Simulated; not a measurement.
With plane-wave PAW PBE, CeRh₃ in the Cu3Au type structure (Pm-3m) relaxes to a = 4.059 Å. Rh has 12 nearest neighbours from 2.87 Å (cuboctahedral). Against the elements it lies at -0.62 eV/atom, with no fitted shifts.

Electronic character: metallic (no gap).

Measured, for comparison: ΔH_f (eV/atom) -0.57 [room temperature; 298 K; as given in Amanda Wang, Ryan Kingsbury, Matthew McDermott et al., Scientific Reports (2021), doi:10.1038/s41598-021-94550-5] against -0.62. The calculation is for a static lattice.

The workflow started from a Materials Project entry (that database holds measured and hypothetical structures alike); the Crystallography Open Database files this formula in space group No. 221, but the cells were not matched. Its standing as an ambient phase is unchecked. The PBE relaxation kept the symmetry of its start; its stability against distortions is not shown here. No spin polarisation was allowed. The 4f shell is in the valence. No Hubbard U is applied. The references are the lowest solids computed at this level, not always the standard phases. Scalar-relativistic: spin–orbit coupling is off unless named, which matters more the heavier the elements.

Potentials: the later of the program's two PAW sets.
